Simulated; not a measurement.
# C3H6O: ladder of methods at one geometry in Python

How do the methods compare on C3H6O, in result and in cost? Wanted for C3H6O: a ladder of methods at one geometry. SMILES: CCC=O.

All numbers are computed with the Python package of the program. The levels of theory stand in the script.

**What is known from experiment.**

Propanal, $\mathrm{C_3H_6O}$: measurements on the syn conformer, with gauche for comparison

Millimetre and submillimetre spectroscopy of commercial propanal vapour at about 2 Pa gives the rotational constants of both conformers. For syn, the lower in energy, the vibrational ground state has $A = 16669.62642 \pm 0.00015$, $B = 5893.503711 \pm 0.000049$ and $C = 4598.982111 \pm 0.000048$ MHz, in Watson's A reduction and with one-standard-deviation uncertainties [1]. For gauche, the constants are $A = 26250.664 \pm 0.015$, $B = 4314.9205 \pm 0.0012$ and $C = 4148.0185 \pm 0.0012$ MHz; these are means over the two ground-state substates, fitted in the S reduction [1]. Zero-point motion separates all these constants from those of a static equilibrium geometry by far more than the fit uncertainties, typically by something of the order of 1%.

Stark-effect measurements, quoted from earlier work, give syn dipole components of 1.71 D along the $a$ axis and 1.85 D along $b$; the $c$ component vanishes by the $C_S$ symmetry [1]. The $a$ component of gauche, also an earlier result, is $2.645 \pm 0.005$ D [1]. Each component refers to the principal axes of its own conformer, so the two $a$ values are not rival measurements of one quantity.

Far-infrared spectroscopy, again earlier work, places the first excited aldehyde torsion of syn $135.1\ \mathrm{cm^{-1}}$ above the ground state, and the first excited methyl torsion at $219.9\ \mathrm{cm^{-1}}$ [1]. The methyl-torsion assignments of syn and gauche were interchanged between one earlier study and another [1].

Reflection-absorption infrared spectroscopy of propanal ice exposed to hydrogen atoms at 10 K, followed through an annealing series, shows a band at $860\ \mathrm{cm^{-1}}$ assigned to the $\mathrm{CH_3}$ rocking mode of propanal [2]. This value belongs to the condensed phase, not to the free molecule.

Sources

[1] "Millimeter and Submillimeter Wave Spectroscopy of Propanal" (2017, arXiv:1707.02148)
[2] "Formation of interstellar propanal and 1-propanol ice: a pathway involving solid-state CO hydrogenation" (2019, arXiv:1905.07801)

The runs below aren't set against these values.

## 1. The system

Bond lengths: C1–C2 1.516 Å, C2–C3 1.505 Å, C3–O4 1.227 Å, C1–H5 1.095 Å, C1–H6 1.094 Å, C1–H7 1.095 Å, C2–H8 1.095 Å, C2–H9 1.094 Å, C3–H10 1.104 Å. Angles (14 of 15 angles, heavy atoms first): C1–C2–C3 110.3°, C2–C3–O4 123.3°, C1–C2–H8 110.4°, C1–C2–H9 110.4°, C3–C2–H8 109.1°, C3–C2–H9 108.1°, C2–C1–H5 111.1°, C2–C1–H6 110.5°, C2–C1–H7 111.0°, C2–C3–H10 115.9°, O4–C3–H10 120.7°, H8–C2–H9 108.5°, H5–C1–H6 108.3°, H5–C1–H7 107.6°.

No structure file is read: the coordinates are typed or built in the script.

## 2. The script

Contents of methods_c3h6o.py:

```python
from pathlib import Path
import warnings

import dft as az
from ase import Atoms
import numpy as np


def main() -> None:
    warnings.simplefilter('ignore', az.DeckWarning)

    atoms = Atoms(['C', 'C', 'C', 'O', 'H', 'H', 'H', 'H', 'H', 'H'], positions=[
        (-1.1033, -0.2359, -0.2387),
        (0.1104, 0.5912, 0.1357),
        (1.3405, -0.2745, 0.1754),
        (2.3718, -0.0081, -0.4335),
        (-1.2735, -1.037, 0.4882),
        (-1.9987, 0.3922, -0.2725),
        (-0.972, -0.7018, -1.221),
        (0.2619, 1.3956, -0.591),
        (-0.0228, 1.0382, 1.1256),
        (1.2857, -1.16, 0.8318),
    ])
    c3h6o = az.Crystal.molecule_from_ase(atoms)

    base = c3h6o.calculation().basis(gaussian='def2-SVP')

    print('functional    E (Ha)        dipole (D)   HOMO (eV)  LUMO (eV)')
    for name in ['r2scan', 'hf', 'hse06', 'cam_b3lyp', 'pbe0']:
        summary = base.functional(name).forces().orbitals().run(runs_dir='runs').report
        lines = Path(summary['orbitals_path']).read_text().splitlines()
        field_of = lambda key: [line.split('=')[1].strip() for line in lines if line.startswith(key)]
        orbitals = [(27.211386 * float(e), s, float(n)) for e, s, n in zip(field_of('Ene='), field_of('Spin='), field_of('Occup='))]
        homo = max(e for e, _, n in orbitals if n > 0.5)
        lumo = min(e for e, _, n in orbitals if n < 0.5)
        dipole = 4.803205 * np.linalg.norm(summary['charge_distribution']['dipole_moment_e_ang'])
        print(f'{name:10s} {summary["free_energy_ev"] / 27.211386246:14.6f} {dipole:9.3f} {homo:11.3f} {lumo:10.3f}')


if __name__ == '__main__':
    main()
```

## 3. The calls as engine input

The package turns the script's settings into the engine's input (first run):

```yaml
crystal:
  periodic: [false, false, false]
  atoms:
    - { symbol: C, position_ang: [-1.1033, -0.2359, -0.2387] }
    - { symbol: C, position_ang: [0.1104, 0.5912, 0.1357] }
    - { symbol: C, position_ang: [1.3405, -0.2745, 0.1754] }
    - { symbol: O, position_ang: [2.3718, -0.0081, -0.4335] }
    - { symbol: H, position_ang: [-1.2735, -1.037, 0.4882] }
    - { symbol: H, position_ang: [-1.9987, 0.3922, -0.2725] }
    - { symbol: H, position_ang: [-0.972, -0.7018, -1.221] }
    - { symbol: H, position_ang: [0.2619, 1.3956, -0.591] }
    - { symbol: H, position_ang: [-0.0228, 1.0382, 1.1256] }
    - { symbol: H, position_ang: [1.2857, -1.16, 0.8318] }
basis:
  gaussian:
    orbitals: def2-SVP
hamiltonian:
  xc: r2scan
output:
  orbitals: {}
  forces: true
```

## 4. The run

The run is started by

```
$ python methods_c3h6o.py
```

What it wrote:

```text
functional    E (Ha)        dipole (D)   HOMO (eV)  LUMO (eV)
r2scan        -192.879998     2.808      -5.926     -1.648
hf            -191.803680     3.295     -11.483      3.715
hse06         -192.761201     2.823      -6.841     -1.058
cam_b3lyp     -192.898104     2.811      -8.680      0.645
pbe0          -192.771676     2.824      -7.249     -0.663
```

Run time: 7.2 s. Hardware: 1 thread of Intel Xeon 6975P-C (Granite Rapids), shared host; peak memory 0.25 GiB.

## 5. What changed from run to run

The engine's inputs for some of the other runs:

Run 3, against run 1:

```diff
@@ -18 +18 @@
-  xc: r2scan
+  xc: hse06
```

Run 4, against run 1:

```diff
@@ -18 +18 @@
-  xc: r2scan
+  xc: cam_b3lyp
```

Run 5, against run 1:

```diff
@@ -18 +18 @@
-  xc: r2scan
+  xc: pbe0
```

Lines on the test bed's own set-up are left out of the output.

## 6. What each run gave

One row for each of the 5 runs:

```csv
run,functional,energy (eV),SCF cycles,CPU time (s)
1,r2scan,-5248.5321,17,1.7
2,hf,-5219.2440,13,0.67
3,hse06,-5245.2995,16,1.5
4,cam_b3lyp,-5249.0248,15,1.5
5,pbe0,-5245.5845,17,1.4
```

Totals hang on method, basis and potentials, so only like runs compare.

The fields below are those of run 1.

## 7. Pictures from the orbitals

The fields below are evaluated on a grid from the run's orbitals.

Frontier orbitals at r2SCAN/def2-SVP, with the share of their density that lies nearest to each atom:

```csv
orbital,energy (eV),lies on
HOMO-1,-8.84,"O4 25 %; H9 17 %; H7, H8 about 11 % each"
HOMO,-5.93,O4 69 %; H10 12 %; C2 9 %
LUMO,-1.65,C3 44 %; O4 34 %; H10 9 %
```

ELF in a plane through or near 4 of the atoms.

Ten even steps from ' ' (0.00) to '@' (1.00):
```
                                                        
                                                        
                                                        
                    ..                                  
                --**##++        --==::..                
                ++%%%%##..    ::**##++--                
                ++%%@@@@::  ..++%%%%%%++..              
          ..    ++%%@@%%--  ::++%%@@%%++..              
        --==----==++==++==..--++++++**==::..            
      ..==******##..**++%%++####----**%%%%%%==..        
        --++****%%**++%%##--**@@++++@@@@@@@@%%==        
        ::--++++++--==**--..--**++**@@@@@@@@@@==        
          ::--==::  ..==%%####++..::##@@@@@@**..        
            ....    ..**@@@@%%**    ..==##**            
                    ..**@@@@%%**                        
                    ..==##%%##==                        
                        ::--::..                        
                                                        
                                                        
                                                        
```
The map spans 9.8 Å across and 8.1 Å up, centred on the molecule. Atoms in the plane (x, y in Å): C1 (1.1, 0.2), C2 (-0.1, -0.6), C3 (-1.4, 0.3), H6 (2.0, -0.4).

On the surface of density 0.002 e/bohr³ the electrostatic potential runs from -1.66 V near O4 to 1.08 V near H9.

## 8. Summary of results

| quantity | value |
| --- | --- |
| runs compared | 5 |
| HOMO-LUMO gap of the mean field (r2SCAN/def2-SVP) | 4.28 eV |

What this shows: All 5 runs converged, in 13 to 17 cycles. Notes:
- The geometry is a force-field or estimated start, not a minimum of this method, and the basis set is short of its limit. A lower total doesn't mark the better method: functionals have no common bound, and MP2 and coupled cluster aren't variational.
- Levels such as HOMO and LUMO are orbital energies: with these approximate functionals they aren't the ionisation energy and electron affinity, and their gap isn't the fundamental gap.
- hse06 follows the composition of plane-wave codes, whose totals differ by tens of mHa, up to about 0.1 Ha, from the form usual in Gaussian-basis programs (wpbeh).
